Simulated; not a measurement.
# Computed properties of ZrB2

ZrB$_{2}$:
```
ZrB2
1.0
    3.15486     0.00000     0.00000
   -1.57743     2.73219     0.00000
    0.00000     0.00000     3.50704
Zr B
1 2
Direct
  0.00000   0.00000   0.00000
  0.33333   0.66667   0.50000
  0.66667   0.33333   0.50000
```

Space group P6/mmm (No. 191); conventional cell a = b = 3.155 Å, c = 3.507 Å, α = β = 90.00°, γ = 120.00°.

Method: PBEsol (plane waves, PAW). The cell and atoms are relaxed at this level. Other levels are named where they apply.

Cell and energy:

- Volume per atom = 10.08 Å³
- Density = 6.20 g/cm³
- Formation energy from the elements (no fitted shifts) = -1.08 eV/atom

Electronic structure:

- Electronic character = metallic (no gap)
- Density of states at the Fermi level = 0.09 states/eV per atom (mean over ±0.08 eV)
- Gap with spin–orbit coupling = none (metallic)

Mechanics:

Bulk modulus (Birch–Murnaghan fit): 250 GPa
Pressure derivative B′: 3.9
Elastic constants (relaxed ions, GPa): C11 = 587, C12 = 56.1, C13 = 129, C33 = 454, C44 = 266
Mechanical stability: stable (all eigenvalues of C positive)
Hill bulk and shear moduli: 250 and 244 GPa
Young's modulus: 552 GPa
Poisson's ratio: 0.13
Debye temperature from the elastic constants: 947 K

Phonons:

Highest zone-centre frequency: 786 cm⁻¹
Zone-centre stability: no imaginary mode at Γ

Measured values beside these (the calculation is for a static lattice, so differences also hold thermal and zero-point effects unless the basis says static lattice):

```tsv
quantity	measured	PBEsol	basis and source
a (Å)	3.170	3.155	room temperature; as given in Yanhui Zhang, Alessandro Lunghi, Stefano Sanvito, Acta Materialia (2020), arXiv:1911.03307
c (Å)	3.532	3.507	room temperature; as given in Yanhui Zhang, Alessandro Lunghi, Stefano Sanvito, Acta Materialia (2020), arXiv:1911.03307
C11 (GPa)	568	587	room temperature; as given in Yanhui Zhang, Alessandro Lunghi, Stefano Sanvito, Acta Materialia (2020), arXiv:1911.03307
C12 (GPa)	57.0	56.1	room temperature; as given in Yanhui Zhang, Alessandro Lunghi, Stefano Sanvito, Acta Materialia (2020), arXiv:1911.03307
C13 (GPa)	121	129	room temperature; as given in Yanhui Zhang, Alessandro Lunghi, Stefano Sanvito, Acta Materialia (2020), arXiv:1911.03307
C33 (GPa)	441	454	room temperature; as given in Yanhui Zhang, Alessandro Lunghi, Stefano Sanvito, Acta Materialia (2020), arXiv:1911.03307
ΔH_f (eV/atom)	-1.11	-1.08	room temperature; 298 K; as given in Amanda Wang, Ryan Kingsbury, Matthew McDermott et al., Scientific Reports (2021), doi:10.1038/s41598-021-94550-5
```

The cell was relaxed with PBEsol under the symmetry of its start. The run is not spin-polarised. As this level gives no gap, shear constants depend on the k-mesh and smearing (Fermi–Dirac, 0.1 eV here). As this level gives no gap, phonon frequencies hold no LO–TO term and depend on the k-mesh and smearing (Fermi–Dirac, 0.1 eV here). The references are the lowest solids computed at this level, not always the standard phases. Scalar-relativistic: spin–orbit coupling is off unless named, which matters more the heavier the elements.

Potentials: the earlier of the program's two PAW sets. The files were generated under PBE; for other functionals the program regenerates the frozen cores, and for LDA and PBEsol the local potential too.
